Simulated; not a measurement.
# SiC+ (doublet): wave-function methods side by side at distance Si1–C2 = 1.433 Å, cc-pVDZ

How much of the correlation energy of SiC+ (doublet) does each wave-function method recover here?

Method: cc-pVDZ, core rule «outside noble gas», up to 6 orbitals frozen; program: unnamed code, Gaussian basis.

Plan: UHF; CCSD(T) on ROHF; CCSD(T) on UHF; BCCD(T) on ROHF; CISD; CCSDT(Q) on ROHF; CCSDT(Q) on UHF; CASSCF and MRCISD+Q, 3 electrons in 3 orbitals; CASSCF and NEVPT2, 3 electrons in 3 orbitals; CASSCF and MRCISD+Q, 7 electrons in 8 orbitals; CASSCF and NEVPT2, 7 electrons in 8 orbitals; Full CI.

22 further runs of the same task are left out: 2 for a known fault of the program, 15 that didn't finish, 5 set aside as unsound or not needed.

### Step 1. The geometry

The geometry derives from a PBE0/def2-TZVP stationary point (not a proven minimum). One bond is set to the value named and the two fragments are kept rigid.

2 atoms, charge 1, spin multiplicity 2.

Atoms are counted from 1 here; the program's logs count them from 0.

Bond lengths: Si1–C2 1.433 Å.

In the tables R marks a restricted open-shell determinant and U an unrestricted one; 'pair' is the active space of 3 electrons in 3 orbitals; 'valence' is the active space of 7 electrons in 8 orbitals; energies count from the table's Hartree-Fock row.

### Step 2. UHF

Contents of in.yaml:

```yaml
crystal:
  periodic: [false, false, false]
  atoms:
    - {symbol: Si, position_ang: [0.000000, 0.000000, 0.000000]}
    - {symbol: C, position_ang: [0.000000, 0.000000, 1.433000]}
basis:
  gaussian: {orbitals: cc-pVDZ}
total_charge: 1
magnetization: {spin_polarized: true, initial_magnetization: 1}
hamiltonian: {xc: hf}
output: {orbitals: {seedname: orbitals}}
```

Command:

```console
dft run in.yaml --threads 1 --pin off --events-out ev --progress --plain --max-ram 2393MiB
```

Log:

```text
Functional definition: HF
  name "HF"
  cite "Fock, Z. Phys. 61, 126 (1930) doi:10.1007/BF01340294"
  parent pbe
  exchange = exact_x
  correlation = 0
318 factors; integrals over basis functions are off by at most 1.2e-3 eV
mean field evaluation 1: about -8869.4325 eV, gradient 2.6e1 eV
mean field evaluation 2: about -8869.4381 eV, gradient 2.6e1 eV
mean field evaluation 4: about -8874.5509 eV, gradient 2.5e0 eV
mean field evaluation 8: about -8874.8384 eV, gradient 1.1e0 eV
mean field evaluation 16: about -8876.2439 eV, gradient 5.4e-5 eV
mean field evaluation 32: about -8875.6242 eV, gradient 5.7e-1 eV
mean field evaluation 64: about -8875.0768 eV, gradient 7.9e0 eV
mean field evaluation 96: about -8875.6664 eV, gradient 3.5e0 eV
mean field evaluation 128: about -8870.3341 eV, gradient 4.7e0 eV
mean field evaluation 160: about -8873.9394 eV, gradient 2.5e0 eV
mean field evaluation 192: about -8874.9306 eV, gradient 1.5e0 eV
mean field evaluation 224: about -8874.8326 eV, gradient 1.1e0 eV
mean field -8876.24389691 eV, -326.1959466773 hartree, gradient 5.4e-5 eV, S^2 1.919653; 10 other end points of the search recorded, 0 dependent functions left out
reference -8876.24389691 eV, -326.1959466773 hartree; 10, 9 occupied and 22, 23 virtual orbitals, 318 factors
Total energy: -8876.24389691 eV, -326.1959466773 hartree
```

Wall time 2.2 s (1 thread of AMD EPYC 7R43, shared host).

From the report: ⟨S²⟩ of the determinant 1.920 (pure doublet: 0.75). The determinant is far from a pure spin state, so its energy mixes those of several spin states (harmless only where they are near-degenerate, as at dissociation).

### Step 3. CCSD(T) on ROHF

Contents of in.yaml:

```yaml
crystal:
  periodic: [false, false, false]
  atoms:
    - {symbol: Si, position_ang: [0.000000, 0.000000, 0.000000]}
    - {symbol: C, position_ang: [0.000000, 0.000000, 1.433000]}
basis:
  gaussian: {orbitals: cc-pVDZ}
total_charge: 1
magnetization: {spin_polarized: false, initial_magnetization: 1}
correlation: {method: ccsd_t, electrons: outside_noble_gas}
```

The command is unchanged.

Log, shortened:

```text
Functional definition: HF
  name "HF"
  cite "Fock, Z. Phys. 61, 126 (1930) doi:10.1007/BF01340294"
  parent pbe
[...]
318 factors; integrals over basis functions are off by at most 1.2e-3 eV
[...]
mean field -8874.71913941 eV, -326.1399128725 hartree, gradient 1.9e-6 eV, S^2 0.750000; 14 other end points of the search recorded, 0 dependent functions left out
[...]
determinant -8874.71913941 eV, -326.1399128725 hartree, with singles and doubles -8880.26983180 eV, -326.3438970557 hartree
determinant -8874.26030435 eV, -326.1230509952 hartree, with singles and doubles -8878.78007249 eV, -326.2891494107 hartree
determinant -8872.91870787 eV, -326.0737482339 hartree, with singles and doubles -8877.22036155 eV, -326.2318310910 hartree
determinant -8872.85809440 eV, -326.0715207301 hartree, with singles and doubles -8877.91844822 eV, -326.2574853027 hartree
unrestricted determinant -8876.24389691 eV, -326.1959466773 hartree, S^2 1.9197
6 core orbitals not correlated: weight in the atoms' cores, before any rotation towards them, 1.000 or more for the frozen orbitals, at most 0.000 for the correlated occupied ones
reference -8874.71913941 eV, -326.1399128725 hartree; 4, 3 occupied and 22, 23 virtual orbitals, 318 factors
second order -4.40040819 eV of doubles, -0.05615987 eV of singles
cycle   1  -5.54967050 eV  change    1.0e-3 eV  update   4.0e-3
[...]
cycle  13  -5.55515803 eV  change   -6.1e-6 eV  update   1.9e-6
perturbative correction -0.41506562 eV, -0.0152533802 hartree
Total energy: -8880.68936306 eV, -326.3593145449 hartree
```

It took 2.6 s on 1 thread of AMD EPYC 7R43, shared host.

From the report: correlation -5.9702 eV; T1 0.089; largest double amplitude 0.24.

### Step 4. CCSD(T) on UHF

in.yaml: that of step 3 with these lines changed.

```diff
@@ -8,3 +8,3 @@
 total_charge: 1
-magnetization: {spin_polarized: false, initial_magnetization: 1}
+magnetization: {spin_polarized: true, initial_magnetization: 1}
 correlation: {method: ccsd_t, electrons: outside_noble_gas}
```

Launched as before.

Log, shortened:

```text
Functional definition: HF
  name "HF"
  cite "Fock, Z. Phys. 61, 126 (1930) doi:10.1007/BF01340294"
  parent pbe
[...]
318 factors; integrals over basis functions are off by at most 1.2e-3 eV
[...]
mean field -8876.24389691 eV, -326.1959466773 hartree, gradient 2.6e-6 eV, S^2 1.919653; 23 other end points of the search recorded, 0 dependent functions left out
determinant -8876.24389691 eV, -326.1959466773 hartree, with singles and doubles -8880.16922198 eV, -326.3401997130 hartree
determinant -8876.03050298 eV, -326.1881045950 hartree, with singles and doubles -8880.24030186 eV, -326.3428118505 hartree
determinant -8875.85253652 eV, -326.1815644483 hartree, with singles and doubles -8879.86796153 eV, -326.3291285956 hartree
determinant -8875.83415624 eV, -326.1808889855 hartree, with singles and doubles -8879.86967661 eV, -326.3291916237 hartree
[...]
determinant -8875.64445594 eV, -326.1739176279 hartree, with singles and doubles -8880.10850385 eV, -326.3379683628 hartree
determinant -8875.87071240 eV, -326.1822323993 hartree, with singles and doubles -8880.22774606 eV, -326.3423504331 hartree
determinant -8874.77154088 eV, -326.1418385913 hartree, with singles and doubles -8880.25079977 eV, -326.3431976413 hartree
6 core orbitals not correlated: weight in the atoms' cores, before any rotation towards them, 1.000 or more for the frozen orbitals, at most 0.000 for the correlated occupied ones
reference -8876.24389691 eV, -326.1959466773 hartree; 4, 3 occupied and 22, 23 virtual orbitals, 318 factors
second order -2.87747470 eV of doubles, -0.00000000 eV of singles
cycle   1  -4.02407832 eV  change    2.9e-7 eV  update   2.0e-6
perturbative correction -0.25491926 eV, -0.0093681101 hartree
WARN: the results are in doubt because among natural orbitals full CI differs from the method by -0.134 eV
Total energy: -8880.52289450 eV, -326.3531969381 hartree
In doubt: among natural orbitals full CI differs from the method by -0.134 eV
```

Wall time 5.5 s (1 thread of AMD EPYC 7R43, shared host).

From the report: ⟨S²⟩ of the determinant 1.920 (pure doublet: 0.75); correlation -4.2790 eV; T1 0.105; largest double amplitude 0.20. The determinant is far from a pure spin state, so its energy mixes those of several spin states (harmless only where they are near-degenerate, as at dissociation). The program marks this result as in doubt; its last lines say why.

### Step 5. BCCD(T) on ROHF

in.yaml: that of step 4 with these lines changed.

```diff
@@ -8,3 +8,3 @@
 total_charge: 1
-magnetization: {spin_polarized: true, initial_magnetization: 1}
-correlation: {method: ccsd_t, electrons: outside_noble_gas}
+magnetization: {spin_polarized: false, initial_magnetization: 1}
+correlation: {method: bccd_t, electrons: outside_noble_gas}
```

The command is unchanged.

Log, shortened:

```text
Functional definition: HF
  name "HF"
  cite "Fock, Z. Phys. 61, 126 (1930) doi:10.1007/BF01340294"
  parent pbe
[...]
318 factors; integrals over basis functions are off by at most 1.2e-3 eV
[...]
mean field -8874.71913941 eV, -326.1399128725 hartree, gradient 1.9e-6 eV, S^2 0.750000; 14 other end points of the search recorded, 0 dependent functions left out
[...]
determinant -8874.71913941 eV, -326.1399128725 hartree, with singles and doubles -8880.26983180 eV, -326.3438970557 hartree
determinant -8874.26030435 eV, -326.1230509952 hartree, with singles and doubles -8878.78007249 eV, -326.2891494107 hartree
determinant -8872.91870787 eV, -326.0737482339 hartree, with singles and doubles -8877.22036155 eV, -326.2318310910 hartree
determinant -8872.85809440 eV, -326.0715207301 hartree, with singles and doubles -8877.91844822 eV, -326.2574853027 hartree
unrestricted determinant -8876.24389691 eV, -326.1959466773 hartree, S^2 1.9197
6 core orbitals not correlated: weight in the atoms' cores, before any rotation towards them, 1.000 or more for the frozen orbitals, at most 0.000 for the correlated occupied ones
reference -8874.71913941 eV, -326.1399128725 hartree; 4, 3 occupied and 22, 23 virtual orbitals, 318 factors
second order -4.40040819 eV of doubles, -0.05615987 eV of singles
cycle   1  -5.42205808 eV  change    1.3e-1 eV  update   7.0e-2
[...]
cycle  17  -5.52332297 eV  change   -4.1e-6 eV  update   7.7e-6
perturbative correction -0.38272077 eV, -0.0140647289 hartree
WARN: the results are in doubt because among natural orbitals full CI differs from the method by -0.094 eV
Total energy: -8880.62518315 eV, -326.3569559768 hartree
In doubt: among natural orbitals full CI differs from the method by -0.094 eV
```

It took 2.7 s on 1 thread of AMD EPYC 7R43, shared host.

From the report: correlation -5.9060 eV; largest double amplitude 0.22. Mind the lines of doubt at the end of the log.

### Step 6. CISD

in.yaml: that of step 5 with these lines changed.

```diff
@@ -9,2 +9,2 @@
 magnetization: {spin_polarized: false, initial_magnetization: 1}
-correlation: {method: bccd_t, electrons: outside_noble_gas}
+correlation: {active_space: {ras: {orbitals: [3, 1, 22], electrons: 7, max_holes: 2, max_particles: 2}, fixed_orbitals: true}}
```

Same command.

Log:

```text
Functional definition: HF
  name "HF"
  cite "Fock, Z. Phys. 61, 126 (1930) doi:10.1007/BF01340294"
  parent pbe
  exchange = exact_x
  correlation = 0
318 factors; integrals over basis functions are off by at most 1.2e-3 eV
mean field evaluation 1: about -8869.4736 eV, gradient 3.6e1 eV
mean field evaluation 2: about -8869.4792 eV, gradient 3.6e1 eV
mean field evaluation 4: about -8874.3958 eV, gradient 3.1e0 eV
mean field evaluation 8: about -8874.7190 eV, gradient 1.4e-1 eV
mean field evaluation 16: about -8871.5083 eV, gradient 1.9e1 eV
mean field evaluation 32: about -8874.6020 eV, gradient 4.0e0 eV
mean field evaluation 64: about -8874.6227 eV, gradient 8.1e-1 eV
mean field evaluation 96: about -8872.9187 eV, gradient 4.9e-1 eV
mean field -8874.71913941 eV, -326.1399128725 hartree, gradient 1.9e-6 eV, S^2 0.750000; 13 other end points of the search recorded, 0 dependent functions left out
reference -8874.71913941 eV, -326.1399128725 hartree; 10, 9 occupied and 22, 23 virtual orbitals, 318 factors
state -8879.81627680 eV, -326.3272292167 hartree
Total energy: -8879.81627680 eV, -326.3272292167 hartree
```

Wall time 1.1 s (1 thread of AMD EPYC 7R43, shared host).

From the report: 3,204 determinants.

### Step 7. CCSDT(Q) on ROHF

in.yaml: that of step 6 with these lines changed.

```diff
@@ -9,2 +9,2 @@
 magnetization: {spin_polarized: false, initial_magnetization: 1}
-correlation: {active_space: {ras: {orbitals: [3, 1, 22], electrons: 7, max_holes: 2, max_particles: 2}, fixed_orbitals: true}}
+correlation: {method: ccsdt_q, electrons: outside_noble_gas}
```

Same command.

Log, shortened:

```text
Functional definition: HF
  name "HF"
  cite "Fock, Z. Phys. 61, 126 (1930) doi:10.1007/BF01340294"
  parent pbe
[...]
583 factors; integrals over basis functions are off by at most 1.5e-7 eV
[...]
mean field -8874.71922448 eV, -326.1399159989 hartree, gradient 1.9e-6 eV, S^2 0.750000; 14 other end points of the search recorded, 0 dependent functions left out
[...]
determinant -8874.71922448 eV, -326.1399159989 hartree, with singles and doubles -8880.26992565 eV, -326.3439005043 hartree
determinant -8874.26038085 eV, -326.1230538064 hartree, with singles and doubles -8878.78016618 eV, -326.2891528537 hartree
determinant -8872.91878016 eV, -326.0737508907 hartree, with singles and doubles -8877.22045612 eV, -326.2318345663 hartree
determinant -8872.85818213 eV, -326.0715239539 hartree, with singles and doubles -8877.91854164 eV, -326.2574887360 hartree
unrestricted determinant -8876.24398187 eV, -326.1959497994 hartree, S^2 1.9197
6 core orbitals not correlated: weight in the atoms' cores, before any rotation towards them, 1.000 or more for the frozen orbitals, at most 0.000 for the correlated occupied ones
reference -8874.71922448 eV, -326.1399159989 hartree; 4, 3 occupied and 22, 23 virtual orbitals, 583 factors
second order -4.40042147 eV of doubles, -0.05616004 eV of singles
cycle   1  -4.84354186 eV  change   -3.9e-1 eV  update   1.5e-1
[...]
cycle  27  -5.99224996 eV  change    9.8e-8 eV  update   4.2e-7
perturbative correction -0.03998114 eV, -0.0014692797 hartree
Total energy: -8880.75145558 eV, -326.3615964029 hartree
```

It took 7.5 s on 1 thread of AMD EPYC 7R43, shared host.

From the report: correlation -6.0322 eV; T1 0.089; largest double amplitude 0.30.

(Part 1 of 2 ends here.)
